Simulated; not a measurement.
Ag₂O:
```cif
data_Ag4O2
_chemical_formula_sum 'Ag4 O2'
_space_group_name_H-M_alt 'Pn-3m :1'
_space_group_IT_number 224
_space_group_name_Hall 'P 4n 2 3 -1n'
_cell_length_a 4.70634
_cell_length_b 4.70634
_cell_length_c 4.70634
_cell_angle_alpha 90.000
_cell_angle_beta 90.000
_cell_angle_gamma 90.000
loop_
_atom_site_label
_atom_site_type_symbol
_atom_site_symmetry_multiplicity
_atom_site_Wyckoff_symbol
_atom_site_fract_x
_atom_site_fract_y
_atom_site_fract_z
_atom_site_occupancy
Ag1 Ag 4 c 0.75000 0.75000 0.75000 1
O1 O 2 a 0.00000 0.00000 0.00000 1
```

Relaxed with PBEsol.

Question: Decompose the optical modes at the zone centre into irreducible representations, and say which are infrared and Raman allowed.

Answer: Point group m-3m: Γ_opt = A2u + Eu + 2T1u + T2g + T2u. Infrared: T1u. Raman: T2g.

Question: Assign frequencies (DFPT, plane-wave PAW PBEsol).

Answer: T2u 43, Eu 59, T1u 96, A2u 260, T2g 445, T1u 563 cm⁻¹.

Symmetry was held in the PBEsol relaxation. At this level the phase is mechanically unstable. The run is not spin-polarised. The measured gap is 1.20 eV (photoconductivity; temperature not stated; as given in Jiangang He, Cesare Franchini, Journal of Physics Condensed Matter (2017), arXiv:1706.08159), which this level misses. As this level gives no gap, phonon frequencies hold no LO–TO term and depend on the k-mesh and smearing (Fermi–Dirac, 0.1 eV here).

Potentials: the later of the program's two PAW sets.
